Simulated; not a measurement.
# C4H4N2: one molecule under many settings

How do the results and run time of C4H4N2 respond when the settings are drawn wide?

Computed with an electronic-structure code, Gaussian basis. Level: the settings change from run to run.

### Step 1. The molecule

The geometry comes from an earlier relaxation with PBE0-D4 in a triple-zeta def2 set; it is a stationary point, not always the lowest conformer.

10 atoms, charge 0, spin multiplicity 1.

Atoms are counted from 1 here; the program's logs count them from 0.

Bond lengths: C1–C2 1.384 Å, C1–C6 1.384 Å, C1–H7 1.083 Å, C2–N3 1.328 Å, C2–H8 1.087 Å, N3–C4 1.327 Å, C4–N5 1.327 Å, C4–H9 1.087 Å, N5–C6 1.328 Å, C6–H10 1.087 Å. Angles: C2–C1–C6 116.4°, C2–C1–H7 121.8°, C6–C1–H7 121.8°, C1–C2–N3 122.3°, C1–C2–H8 121.1°, N3–C2–H8 116.6°, C2–N3–C4 115.9°, N3–C4–N5 127.1°, N3–C4–H9 116.4°, N5–C4–H9 116.4°, C4–N5–C6 115.9°, C1–C6–N5 122.3°, C1–C6–H10 121.1°, N5–C6–H10 116.6°.

As a file:

```xyz
10
C4H4N2
C     0.7126   -0.3608   -0.8048
C    -0.1402   -1.2282   -0.1440
N    -0.9786   -0.8166    0.8001
C    -0.9513    0.4816    1.0745
N    -0.1815    1.4040    0.5104
C     0.6491    0.9705   -0.4308
H     1.3929   -0.7052   -1.5733
H    -0.1534   -2.2895   -0.3778
H    -1.6343    0.8274    1.8459
H     1.2848    1.7167   -0.9002
```

### Step 2. B2GP-PLYP/6-31++G**

in.yaml reads:

```yaml
crystal:
  periodic: [false, false, false]
  atoms:
    - {symbol: C, position_ang: [0.712578, -0.360766, -0.804824]}
    - {symbol: C, position_ang: [-0.140176, -1.228163, -0.144025]}
    - {symbol: N, position_ang: [-0.978632, -0.816555, 0.800055]}
    - {symbol: C, position_ang: [-0.951301, 0.481638, 1.074510]}
    - {symbol: N, position_ang: [-0.181540, 1.403950, 0.510432]}
    - {symbol: C, position_ang: [0.649105, 0.970504, -0.430774]}
    - {symbol: H, position_ang: [1.392894, -0.705208, -1.573281]}
    - {symbol: H, position_ang: [-0.153391, -2.289488, -0.377761]}
    - {symbol: H, position_ang: [-1.634300, 0.827424, 1.845888]}
    - {symbol: H, position_ang: [1.284764, 1.716673, -0.900228]}
basis:
  gaussian: {orbitals: "6-31++G**"}
hamiltonian: {xc: {name: B2GP-PLYP}}
output: {forces: true}
```

On the command line:

```console
$ dft run in.yaml --threads 4 --pin off --events-out ev --progress --plain --max-ram 10444MiB
```

Standard output:

```text
Functional definition: B2GP-PLYP
  name "B2GP-PLYP"
  cite "Karton, Tarnopolsky, Lamère, Schatz & Martin, J. Phys. Chem. A 112, 12868 (2008) doi:10.1021/jp801805p"
  cite "Becke, Phys. Rev. A 38, 3098 (1988) doi:10.1103/PhysRevA.38.3098"
  cite "Lee, Yang & Parr, Phys. Rev. B 37, 785 (1988) doi:10.1103/PhysRevB.37.785"
  parameter a = 0.65
  parameter c = 0.36
  exchange = (1 - a)*b88_x + a*exact_x
  correlation = (1 - c)*lyp_c + c*(mp2_os + mp2_ss)
1252 factors; integrals over basis functions are off by at most 1.1e-3 eV
mean field evaluation 1: about -7169.5337 eV, gradient 4.4e1 eV
mean field evaluation 2: about -7169.6725 eV, gradient 4.4e1 eV
mean field evaluation 4: about -7174.2075 eV, gradient 4.2e0 eV
mean field evaluation 8: about -7174.2594 eV, gradient 4.4e-1 eV
mean field evaluation 16: about -7174.2601 eV, gradient 7.4e-5 eV
mean field -7174.26010083 eV, -263.6491958172 hartree, gradient 5.8e-6 eV, S^2 0.000000; 0 other end points of the search recorded, 0 dependent functions left out
6 core orbitals not correlated: weight in the atoms' cores, before any rotation towards them, 1.000 or more for the frozen orbitals, at most 0.000 for the correlated occupied ones
reference -7174.26024995 eV, -263.6492012973 hartree; 15, 15 occupied and 117, 117 virtual orbitals, 1252 factors
second order -26.89805523 eV of doubles, -0.00000000 eV of singles
the calculation of the forces begins
Total energy: -7183.94354983 eV, -264.0050560044 hartree
Atom 0 at     0.712578    -0.360766    -0.804824 Å, force     0.298948    -0.151380    -0.337861 eV/Å
Atom 1 at    -0.140176    -1.228163    -0.144025 Å, force     0.148655    -0.594148    -0.288599 eV/Å
Atom 2 at    -0.978632    -0.816555     0.800055 Å, force    -0.372529    -0.374670     0.289285 eV/Å
Atom 3 at    -0.951301     0.481638     1.074510 Å, force    -0.477723     0.241847     0.539729 eV/Å
Atom 4 at    -0.181540     1.403950     0.510432 Å, force    -0.030246     0.578558     0.165079 eV/Å
Atom 5 at     0.649105     0.970504    -0.430774 Å, force     0.463870     0.284027    -0.403191 eV/Å
Atom 6 at     1.392894    -0.705208    -1.573281 Å, force    -0.046138     0.023357     0.052130 eV/Å
Atom 7 at    -0.153391    -2.289488    -0.377761 Å, force    -0.004771     0.106741     0.029886 eV/Å
Atom 8 at    -1.634300     0.827424     1.845888 Å, force     0.088106    -0.044576    -0.099328 eV/Å
Atom 9 at     1.284764     1.716673    -0.900228 Å, force    -0.068171    -0.069756     0.052870 eV/Å
Dipole moment:     0.327478    -0.165803    -0.369921 e Å
```

Wall time 4 s (4 threads of Intel Xeon Platinum 8488C, shared host); peak memory 0.52 GiB.

Largest force 0.760 eV/Å, dipole 2.50 D.

### Step 3. r2SCANh/def2-SVPD

This run has D3(BJ) with three-body dispersion, the search for lower states set to off.

in.yaml: that of step 2 with these lines changed.

```diff
@@ -14,4 +14,5 @@
 basis:
-  gaussian: {orbitals: "6-31++G**"}
-hamiltonian: {xc: {name: B2GP-PLYP}}
+  gaussian: {orbitals: def2-SVPD}
+hamiltonian: {xc: {name: r2SCANh}, dispersion: d3bjatm}
+scf: {lower_state_search: off}
 output: {forces: true}
```

Launched as before.

Standard output:

```text
Functional definition: r2SCANh
  name "r2SCANh"
  cite "Bursch, Neugebauer, Ehlert & Grimme, J. Chem. Phys. 156, 134105 (2022) doi:10.1063/5.0086040"
  cite "Furness, Kaplan, Ning, Perdew & Sun, J. Phys. Chem. Lett. 11, 8208 (2020) doi:10.1021/acs.jpclett.0c02405"
  cite "Furness, Kaplan, Ning, Perdew & Sun, J. Phys. Chem. Lett. 11, 9248 (2020) doi:10.1021/acs.jpclett.0c03077"
  parent r2scan
  parameter a = 0.1
  parameter k0 = 0.174
  parameter k1 = 0.065
  parameter a1 = 4.9479
  exchange = (1 - a)*r2scan_x(k0 = k0, k1 = k1, a1 = a1) + a*exact_x
  correlation = r2scan_c
these checks for a lower state are left out or cut short: stability, starts, cluster_reference, orbital_swaps, neighbouring_geometries, increment
1282 factors; their error is unknown
mean field evaluation 1: about -7178.1038 eV, gradient 4.6e1 eV
mean field evaluation 2: about -7176.5489 eV, gradient 5.3e1 eV
mean field evaluation 4: about -7183.0982 eV, gradient 3.6e0 eV
mean field evaluation 8: about -7183.0589 eV, gradient 4.0e-1 eV
mean field evaluation 16: about -7183.0592 eV, gradient 6.6e-4 eV
mean field -7183.05916948 eV, -263.9725556260 hartree, gradient 9.3e-6 eV, S^2 0.000000; 0 other end points of the search recorded, 0 dependent functions left out
the calculation of the forces begins
reference -7183.05918042 eV, -263.9725560279 hartree; 21, 21 occupied and 131, 131 virtual orbitals, 1282 factors
Total energy: -7183.12609222 eV, -263.9750149912 hartree
Atom 0 at     0.712578    -0.360766    -0.804824 Å, force     0.107257    -0.054332    -0.121376 eV/Å
Atom 1 at    -0.140176    -1.228163    -0.144025 Å, force    -0.096115    -0.213616     0.047671 eV/Å
Atom 2 at    -0.978632    -0.816555     0.800055 Å, force    -0.067204    -0.048231     0.056327 eV/Å
Atom 3 at    -0.951301     0.481638     1.074510 Å, force    -0.137143     0.069422     0.155097 eV/Å
Atom 4 at    -0.181540     1.403950     0.510432 Å, force    -0.017150     0.090895     0.038311 eV/Å
Atom 5 at     0.649105     0.970504    -0.430774 Å, force     0.063189     0.230297    -0.010301 eV/Å
Atom 6 at     1.392894    -0.705208    -1.573281 Å, force     0.152423    -0.077173    -0.172151 eV/Å
Atom 7 at    -0.153391    -2.289488    -0.377761 Å, force     0.006021    -0.245189    -0.062973 eV/Å
Atom 8 at    -1.634300     0.827424     1.845888 Å, force    -0.164395     0.083259     0.185848 eV/Å
Atom 9 at     1.284764     1.716673    -0.900228 Å, force     0.153118     0.164667    -0.116454 eV/Å
Dipole moment:     0.307141    -0.155506    -0.346948 e Å
Checks for a lower state left out: stability, starts, cluster_reference, orbital_swaps, neighbouring_geometries, increment
```

Run time: 1.6 s. Hardware: 4 threads of Intel Xeon Platinum 8488C, shared host; peak memory 0.36 GiB.

Largest force 0.262 eV/Å, dipole 2.35 D.

### Step 4. r2SCAN50/aug-pcseg-2

This run has atoms shaken by 0.15 Å.

in.yaml reads:

```yaml
crystal:
  periodic: [false, false, false]
  atoms:
    - {symbol: C, position_ang: [0.718680, -0.617085, -0.824489]}
    - {symbol: C, position_ang: [-0.119097, -1.077473, 0.052917]}
    - {symbol: N, position_ang: [-1.290071, -0.975278, 0.662642]}
    - {symbol: C, position_ang: [-1.068546, 0.475424, 1.174614]}
    - {symbol: N, position_ang: [-0.227897, 1.391457, 0.449594]}
    - {symbol: C, position_ang: [0.499686, 1.126950, -0.245767]}
    - {symbol: H, position_ang: [1.205847, -0.498001, -1.685358]}
    - {symbol: H, position_ang: [-0.342489, -2.210965, -0.368719]}
    - {symbol: H, position_ang: [-1.466863, 0.769690, 1.606565]}
    - {symbol: H, position_ang: [0.960091, 1.670144, -0.989177]}
basis:
  gaussian: {orbitals: aug-pcseg-2}
hamiltonian: {xc: {name: r2SCAN50}}
output: {forces: true}
```

Launched as before.

Standard output:

```text
Functional definition: r2SCAN50
  name "r2SCAN50"
  cite "Bursch, Neugebauer, Ehlert & Grimme, J. Chem. Phys. 156, 134105 (2022) doi:10.1063/5.0086040"
  cite "Furness, Kaplan, Ning, Perdew & Sun, J. Phys. Chem. Lett. 11, 8208 (2020) doi:10.1021/acs.jpclett.0c02405"
  cite "Furness, Kaplan, Ning, Perdew & Sun, J. Phys. Chem. Lett. 11, 9248 (2020) doi:10.1021/acs.jpclett.0c03077"
  parent r2scan
  parameter a = 0.5
  parameter k0 = 0.174
  parameter k1 = 0.065
  parameter a1 = 4.9479
  exchange = (1 - a)*r2scan_x(k0 = k0, k1 = k1, a1 = a1) + a*exact_x
  correlation = r2scan_c
1606 factors; their error is unknown
mean field evaluation 1: about -7165.0291 eV, gradient 5.1e1 eV
mean field evaluation 2: about -7167.0700 eV, gradient 4.0e1 eV
mean field evaluation 4: about -7170.5061 eV, gradient 5.2e0 eV
mean field evaluation 8: about -7170.5716 eV, gradient 1.6e-1 eV
mean field evaluation 16: about -7170.6130 eV, gradient 2.0e-3 eV
mean field -7170.61299307 eV, -263.5151670792 hartree, gradient 7.8e-5 eV, S^2 0.000000; 0 other end points of the search recorded, 0 dependent functions left out
the calculation of the forces begins
reference -7170.61300780 eV, -263.5151676204 hartree; 21, 21 occupied and 347, 347 virtual orbitals, 1606 factors
Total energy: -7170.61300780 eV, -263.5151676204 hartree
Atom 0 at     0.718680    -0.617085    -0.824489 Å, force    -1.734195     7.497399     5.986158 eV/Å
Atom 1 at    -0.119097    -1.077473     0.052917 Å, force    -1.667347   -10.281160    -5.925085 eV/Å
Atom 2 at    -1.290071    -0.975278     0.662642 Å, force     1.751271    11.087044     4.898212 eV/Å
Atom 3 at    -1.068546     0.475424     1.174614 Å, force    36.242172   -31.009284   -44.380397 eV/Å
Atom 4 at    -0.227897     1.391457     0.449594 Å, force   -21.768291     5.122255    22.290108 eV/Å
Atom 5 at     0.499686     1.126950    -0.245767 Å, force    20.052243   -11.502196   -21.651499 eV/Å
Atom 6 at     1.205847    -0.498001    -1.685358 Å, force     2.136953    -1.179149    -2.558097 eV/Å
Atom 7 at    -0.342489    -2.210965    -0.368719 Å, force     1.543552     1.289741     1.084697 eV/Å
Atom 8 at    -1.466863     0.769690     1.606565 Å, force   -37.528639    26.999353    41.398678 eV/Å
Atom 9 at     0.960091     1.670144    -0.989177 Å, force     0.972281     1.975998    -1.142773 eV/Å
Dipole moment:     0.249013     0.286367    -0.215725 e Å
```

Wall time 9 s (4 threads of Intel Xeon Platinum 8488C, shared host); peak memory 1.6 GiB.

Largest force 65.151 eV/Å, dipole 2.10 D.

### Step 5. BHLYP/def2-mTZVPP

in.yaml reads:

```yaml
crystal:
  periodic: [false, false, false]
  atoms:
    - {symbol: C, position_ang: [0.712578, -0.360766, -0.804824]}
    - {symbol: C, position_ang: [-0.140176, -1.228163, -0.144025]}
    - {symbol: N, position_ang: [-0.978632, -0.816555, 0.800055]}
    - {symbol: C, position_ang: [-0.951301, 0.481638, 1.074510]}
    - {symbol: N, position_ang: [-0.181540, 1.403950, 0.510432]}
    - {symbol: C, position_ang: [0.649105, 0.970504, -0.430774]}
    - {symbol: H, position_ang: [1.392894, -0.705208, -1.573281]}
    - {symbol: H, position_ang: [-0.153391, -2.289488, -0.377761]}
    - {symbol: H, position_ang: [-1.634300, 0.827424, 1.845888]}
    - {symbol: H, position_ang: [1.284764, 1.716673, -0.900228]}
basis:
  gaussian: {orbitals: def2-mTZVPP}
hamiltonian: {xc: {name: BHLYP}}
output: {forces: true}
```

Launched as before.

Standard output:

```text
Functional definition: BHLYP
  name "BHLYP"
  cite "Becke, J. Chem. Phys. 98, 1372 (1993) doi:10.1063/1.464304"
  cite "Becke, Phys. Rev. A 38, 3098 (1988) doi:10.1103/PhysRevA.38.3098"
  cite "Lee, Yang & Parr, Phys. Rev. B 37, 785 (1988) doi:10.1103/PhysRevB.37.785"
  parameter a = 0.5
  exchange = (1 - a)*b88_x + a*exact_x
  correlation = lyp_c
1322 factors; integrals over basis functions are off by at most 1.2e-3 eV
mean field evaluation 1: about -7185.3483 eV, gradient 4.8e1 eV
mean field evaluation 2: about -7186.7108 eV, gradient 4.3e1 eV
mean field evaluation 4: about -7190.4499 eV, gradient 2.9e0 eV
mean field evaluation 8: about -7190.5392 eV, gradient 1.6e-1 eV
mean field evaluation 16: about -7190.5393 eV, gradient 6.2e-5 eV
mean field -7190.53929527 eV, -264.2474451785 hartree, gradient 2.9e-5 eV, S^2 0.000000; 0 other end points of the search recorded, 0 dependent functions left out
the calculation of the forces begins
reference -7190.53945194 eV, -264.2474509360 hartree; 21, 21 occupied and 123, 123 virtual orbitals, 1322 factors
Total energy: -7190.53945194 eV, -264.2474509360 hartree
Atom 0 at     0.712578    -0.360766    -0.804824 Å, force    -0.033859     0.017109     0.037980 eV/Å
Atom 1 at    -0.140176    -1.228163    -0.144025 Å, force    -0.031916    -0.071527     0.015766 eV/Å
Atom 2 at    -0.978632    -0.816555     0.800055 Å, force     0.306967     0.338737    -0.232183 eV/Å
Atom 3 at    -0.951301     0.481638     1.074510 Å, force    -0.095914     0.048541     0.108494 eV/Å
Atom 4 at    -0.181540     1.403950     0.510432 Å, force     0.006858    -0.497666    -0.122934 eV/Å
Atom 5 at     0.649105     0.970504    -0.430774 Å, force     0.021308     0.076897    -0.003678 eV/Å
Atom 6 at     1.392894    -0.705208    -1.573281 Å, force    -0.198281     0.100388     0.223995 eV/Å
Atom 7 at    -0.153391    -2.289488    -0.377761 Å, force     0.000596     0.325736     0.075451 eV/Å
Atom 8 at    -1.634300     0.827424     1.845888 Å, force     0.221749    -0.112235    -0.250257 eV/Å
Atom 9 at     1.284764     1.716673    -0.900228 Å, force    -0.197507    -0.225981     0.147366 eV/Å
Dipole moment:     0.310285    -0.157098    -0.350503 e Å
```

It took 1.6 s on 4 threads of Intel Xeon Platinum 8488C, shared host; peak memory 0.34 GiB.

Largest force 0.513 eV/Å, dipole 2.37 D.

### Step 6. wPBEh/def2-TZVP

in.yaml: that of step 5 with these lines changed.

```diff
@@ -14,4 +14,4 @@
 basis:
-  gaussian: {orbitals: def2-mTZVPP}
-hamiltonian: {xc: {name: BHLYP}}
+  gaussian: {orbitals: def2-TZVP}
+hamiltonian: {xc: {name: wPBEh}}
 output: {forces: true}
```

Same command.

Standard output:

```text
Functional definition: wPBEh
  name "wPBEh"
  cite "Heyd, Scuseria & Ernzerhof, J. Chem. Phys. 118, 8207 (2003) doi:10.1063/1.1564060"
  cite "Krukau, Vydrov, Izmaylov & Scuseria, J. Chem. Phys. 125, 224106 (2006) doi:10.1063/1.2404663"
  cite "Heyd & Scuseria, J. Chem. Phys. 120, 7274 (2004) doi:10.1063/1.1668634"
  cite "Ernzerhof & Perdew, J. Chem. Phys. 109, 3313 (1998) doi:10.1063/1.476928"
  cite "Perdew, Burke & Ernzerhof, Phys. Rev. Lett. 77, 3865 (1996) doi:10.1103/PhysRevLett.77.3865"
  parent pbe
  parameter a = 0.25
  parameter omega = 0.11/bohr
  exchange = wpbe_x - a*pbe_x_sr(omega) + a*exact_x_sr(omega)
  correlation = pbe_c
1206 factors; their error is unknown
93 factors; integrals over basis functions are off by at most 3.0e-7 eV
mean field evaluation 1: about -7180.1743 eV, gradient 5.7e1 eV
mean field evaluation 2: about -7177.0651 eV, gradient 6.8e1 eV
mean field evaluation 4: about -7187.3799 eV, gradient 5.3e0 eV
mean field evaluation 8: about -7187.4439 eV, gradient 6.1e-1 eV
mean field evaluation 16: about -7187.4444 eV, gradient 7.2e-5 eV
mean field -7187.44441041 eV, -264.1337102576 hartree, gradient 1.7e-5 eV, S^2 0.000000; 0 other end points of the search recorded, 0 dependent functions left out
the calculation of the forces begins
reference -7187.44444477 eV, -264.1337115206 hartree; 21, 21 occupied and 189, 189 virtual orbitals, 1206 factors
Total energy: -7187.44444477 eV, -264.1337115206 hartree
Atom 0 at     0.712578    -0.360766    -0.804824 Å, force     0.006574    -0.003359    -0.007664 eV/Å
Atom 1 at    -0.140176    -1.228163    -0.144025 Å, force     0.000783    -0.026361    -0.006793 eV/Å
Atom 2 at    -0.978632    -0.816555     0.800055 Å, force     0.006642     0.007933    -0.005307 eV/Å
Atom 3 at    -0.951301     0.481638     1.074510 Å, force    -0.026665     0.013485     0.030292 eV/Å
Atom 4 at    -0.181540     1.403950     0.510432 Å, force    -0.000135    -0.011269    -0.002667 eV/Å
Atom 5 at     0.649105     0.970504    -0.430774 Å, force     0.016516     0.017608    -0.012604 eV/Å
Atom 6 at     1.392894    -0.705208    -1.573281 Å, force    -0.005154     0.002608     0.005843 eV/Å
Atom 7 at    -0.153391    -2.289488    -0.377761 Å, force    -0.000516     0.006340     0.002200 eV/Å
Atom 8 at    -1.634300     0.827424     1.845888 Å, force     0.006179    -0.003099    -0.006802 eV/Å
Atom 9 at     1.284764     1.716673    -0.900228 Å, force    -0.004225    -0.003888     0.003502 eV/Å
Dipole moment:     0.303719    -0.153774    -0.343085 e Å
```

Run time: 2.4 s. Hardware: 4 threads of Intel Xeon Platinum 8488C, shared host; peak memory 0.54 GiB.

Largest force 0.043 eV/Å, dipole 2.32 D.

### Step 7. r2SCAN/cc-pVDZ

in.yaml: that of step 6 with these lines changed.

```diff
@@ -14,4 +14,3 @@
 basis:
-  gaussian: {orbitals: def2-TZVP}
-hamiltonian: {xc: {name: wPBEh}}
-output: {forces: true}
+  gaussian: {orbitals: cc-pVDZ}
+hamiltonian: {xc: {name: r2SCAN}}
```

The command is unchanged.

Standard output:

```text
Functional definition: r2SCAN
  name "r2SCAN"
  cite "Furness, Kaplan, Ning, Perdew & Sun, J. Phys. Chem. Lett. 11, 8208 (2020) doi:10.1021/acs.jpclett.0c02405"
  cite "Furness, Kaplan, Ning, Perdew & Sun, J. Phys. Chem. Lett. 11, 9248 (2020) doi:10.1021/acs.jpclett.0c03077"
  parent r2scan
  parameter k0 = 0.174
  parameter k1 = 0.065
  parameter a1 = 4.9479
  exchange = r2scan_x(k0 = k0, k1 = k1, a1 = a1)
  correlation = r2scan_c
1348 factors; their error is unknown
mean field evaluation 1: about -7183.3697 eV, gradient 4.8e1 eV
mean field evaluation 2: about -7181.1578 eV, gradient 5.8e1 eV
mean field evaluation 4: about -7189.0857 eV, gradient 4.1e0 eV
mean field evaluation 8: about -7189.0675 eV, gradient 3.3e-1 eV
mean field evaluation 16: about -7189.0678 eV, gradient 1.9e-5 eV
mean field -7189.06776571 eV, -264.1933674645 hartree, gradient 1.9e-5 eV, S^2 0.000000; 0 other end points of the search recorded, 0 dependent functions left out
reference -7189.06777419 eV, -264.1933677764 hartree; 21, 21 occupied and 83, 83 virtual orbitals, 1348 factors
Total energy: -7189.06777419 eV, -264.1933677764 hartree
```

Wall time 0.95 s (4 threads of Intel Xeon Platinum 8488C, shared host).

### Step 8. RPBE/cc-pVTZ

Set apart from the defaults: charge +1, multiplicity 2, density fitting with def2-universal-jkfit, finite nuclei, the search for lower states set to off.

in.yaml: that of step 7 with these lines changed.

```diff
@@ -14,3 +14,7 @@
 basis:
-  gaussian: {orbitals: cc-pVDZ}
-hamiltonian: {xc: {name: r2SCAN}}
+  gaussian: {orbitals: cc-pVTZ, fitting: {mean_field: def2-universal-jkfit}, nuclear_model: gaussian}
+total_charge: 1
+magnetization: {spin_polarized: true, initial_magnetization: 1}
+hamiltonian: {xc: {name: RPBE}}
+scf: {lower_state_search: off}
+output: {forces: true}
```

Launched as before.

Standard output:

```text
Functional definition: RPBE
  name "RPBE"
  cite "Hammer, Hansen & Nørskov, Phys. Rev. B 59, 7413 (1999) doi:10.1103/PhysRevB.59.7413"
  cite "Perdew, Burke & Ernzerhof, Phys. Rev. Lett. 77, 3865 (1996) doi:10.1103/PhysRevLett.77.3865"
  parameter kappa = 0.804
  parameter beta = 0.06672455060314922
  exchange = rpbe_x(kappa = kappa, mu = beta*pi^2/3)
  correlation = pbe_c(beta = beta)
these checks for a lower state are left out or cut short: stability, starts, cluster_reference, orbital_swaps, neighbouring_geometries, increment
526 factors; integrals over basis functions are off by at most 9.0e-1 eV
mean field evaluation 1: about -7174.9062 eV, gradient 5.0e1 eV
mean field evaluation 2: about -7167.7117 eV, gradient 6.3e1 eV
mean field evaluation 4: about -7186.1641 eV, gradient 6.5e0 eV
mean field evaluation 8: about -7186.3664 eV, gradient 1.4e-1 eV
mean field evaluation 16: about -7186.3660 eV, gradient 1.3e-3 eV
mean field -7186.36598406 eV, -264.0940788205 hartree, gradient 1.0e-5 eV, S^2 0.754579; 0 other end points of the search recorded, 0 dependent functions left out
the calculation of the forces begins
reference -7186.36601812 eV, -264.0940800722 hartree; 21, 20 occupied and 215, 216 virtual orbitals, 526 factors
Total energy: -7186.36601812 eV, -264.0940800722 hartree
Atom 0 at     0.712578    -0.360766    -0.804824 Å, force     0.518541    -0.262546    -0.585785 eV/Å
Atom 1 at    -0.140176    -1.228163    -0.144025 Å, force    -0.543476    -1.185439     0.274012 eV/Å
Atom 2 at    -0.978632    -0.816555     0.800055 Å, force     1.485792     0.618150    -1.359484 eV/Å
Atom 3 at    -0.951301     0.481638     1.074510 Å, force    -2.807456     1.421343     3.170887 eV/Å
Atom 4 at    -0.181540     1.403950     0.510432 Å, force     0.653347    -1.701174    -1.056838 eV/Å
Atom 5 at     0.649105     0.970504    -0.430774 Å, force     0.343838     1.286517    -0.048474 eV/Å
Atom 6 at     1.392894    -0.705208    -1.573281 Å, force     0.153350    -0.077640    -0.173188 eV/Å
Atom 7 at    -0.153391    -2.289488    -0.377761 Å, force     0.050506    -0.383174    -0.140175 eV/Å
Atom 8 at    -1.634300     0.827424     1.845888 Å, force    -0.122195     0.061893     0.138176 eV/Å
Atom 9 at     1.284764     1.716673    -0.900228 Å, force     0.267754     0.222070    -0.219131 eV/Å
Dipole moment:     0.202971    -0.102767    -0.229298 e Å
Checks for a lower state left out: stability, starts, cluster_reference, orbital_swaps, neighbouring_geometries, increment
```

Wall time 1.4 s (4 threads of Intel Xeon Platinum 8488C, shared host); peak memory 0.34 GiB.

Largest force 4.467 eV/Å, ⟨S²⟩ 0.755.

(Continued in part 2 of 2.)
